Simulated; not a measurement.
# BH₂+ (triplet): trial inputs and their diagnosis at angle H2–B1–H3 = 66.8°

3 inputs are run for BH₂+ (triplet) as typed; the log has to tell whether the result can be used and what must change.

Program: an electronic-structure code, Gaussian basis. Level of theory: the settings change from run to run. These are calculated values, not measurements.

12 further runs of the same task are left out: 2 for a known fault of the program, 7 that didn't finish, 3 set aside as unsound or not needed.

## 1. The geometry

The geometry derives from a PBE0/def2-TZVP stationary point (not a proven minimum). One angle is set to the value named; bond lengths are kept.

3 atoms, charge 1, spin multiplicity 3.

Atoms are counted from 1 here; the program's logs count them from 0.

Bond lengths: B1–H2 1.291 Å, B1–H3 1.291 Å. Angles: H2–B1–H3 66.8°.

## 2. Input 1

The input, in.yaml:

```yaml
crystal:
  periodic: [false, false, false]
  atoms:
    - {symbol: B, position_ang: [0.000000, 0.000000, -0.169375]}
    - {symbol: H, position_ang: [0.000000, 0.710556, 0.908346]}
    - {symbol: H, position_ang: [0.000000, -0.710556, 0.908346]}
basis:
  gaussian: {orbitals: "6-31++G**"}
total_charge: 1
magnetization: {spin_polarized: false, initial_magnetization: 2}
correlation: {method: mp2, frozen_orbitals: {B: 20}}
```

Run with:

```console
> dft run in.yaml --threads 1 --pin off --events-out ev --progress --plain --max-ram 2393MiB
```

The program printed:

```text
Functional definition: HF
  name "HF"
  cite "Fock, Z. Phys. 61, 126 (1930) doi:10.1007/BF01340294"
  parent pbe
  exchange = exact_x
  correlation = 0
Error: "frozen_orbitals" has no count for H
```

It took 0.03 s on 1 thread of Arm Neoverse V2, shared host.

What is wrong: The run was refused. The frozen-orbital counts are incomplete or too large. Cure: leave frozen_orbitals out, or give each element a count that its core has.

## 3. Input 2

The input, in.yaml:

```yaml
crystal:
  periodic: [false, false, false]
  atoms:
    - {symbol: B, position_ang: [0.000000, 0.000000, -0.169375]}
    - {symbol: H, position_ang: [0.000000, 0.710556, 0.908346]}
    - {symbol: H, position_ang: [0.000000, -0.710556, 0.908346]}
basis:
  gaussian: {orbitals: def2-TZVP}
total_charge: 1
magnetization: {spin_polarized: true, initial_magnetization: 2}
correlation: {method: ccsdt_q_b, electrons: outside_noble_gas}
scf: {lower_state_search: off}
symmetry: c1
output: {forces: true}
```

The command is unchanged.

The program printed:

```text
Error: YAML parse error: error: line 13 column 1: unknown field `symmetry`, expected one of crystal, accuracy, basis, kpoints, hamiltonian, magnetization, projection, total_charge, correlation, batch, efield, external_charges, scf, relax, neb, saddle, md, ramp, phonons, dielectric, real_time, elastic, magnetic_configurations, gw, evaluate, workflow, output, checkpoint, execution
  --> <input>:13:1
   |
11 | correlation: {method: ccsdt_q_b, electrons: outside_noble_gas}
12 | scf: {lower_state_search: off}
13 | symmetry: c1
   | ^ unknown field `symmetry`, expected one of crystal, accuracy, basis, kpoints, hamiltonian, magnetization, projection, total_charge, correlation, batch, efield, external_charges, scf, relax, neb, saddle, md, ramp, phonons, dielectric, real_time, elastic, magnetic_configurations, gw, evaluate, workflow, output, checkpoint, execution
14 | output: {forces: true}
   |
```

Wall time 0.03 s (1 thread of Arm Neoverse V2, shared host).

**Diagnosis.** The run was refused. The input holds a key that the program doesn't read here. Cure: remove it or spell it as the reference does.

## 4. Input 3

The input, in.yaml:

```yaml
crystal:
  periodic: [false, false, false]
  atoms:
    - {symbol: B, position_ang: [0.000000, 0.000000, -0.169375]}
    - {symbol: H, position_ang: [0.000000, 0.710556, 0.908346]}
    - {symbol: H, position_ang: [0.000000, -0.710556, 0.908346]}
basis:
  gaussian: {orbitals: cc-pVDZ, fitting: {mean_field: def2-universal-jkfit}}
total_charge: 1
correlation: {method: sc_nevpt2, electrons: valence, active_space: {window: {electrons: 4, orbitals: 4}}}
magnetization: {spin_polarized: true, initial_magnetization: 2}
```

Same command.

The program printed:

```text
Error: invalid value for `correlation.active_space`: it starts from restricted Hartree–Fock orbitals; set hamiltonian.xc: hf without magnetization.spin_polarized
```

Wall time 0.03 s (1 thread of Arm Neoverse V2, shared host).

**Diagnosis.** The run was refused. An active space is asked on unrestricted orbitals. Fix: drop spin_polarized: true.

## 5. Summary

```
input                        level    ended                                                     cause    time
    1        MP2 on ROHF/6-31++G**  refused     the frozen-orbital counts are incomplete or too large  0.03 s
    2  CCSDT(Q)/B on UHF/def2-TZVP  refused  the input holds a key that the program doesn't read here  0.03 s
    3          NEVPT2(4,4)/cc-pVDZ  refused         an active space is asked on unrestricted orbitals  0.03 s
```

3 refused.
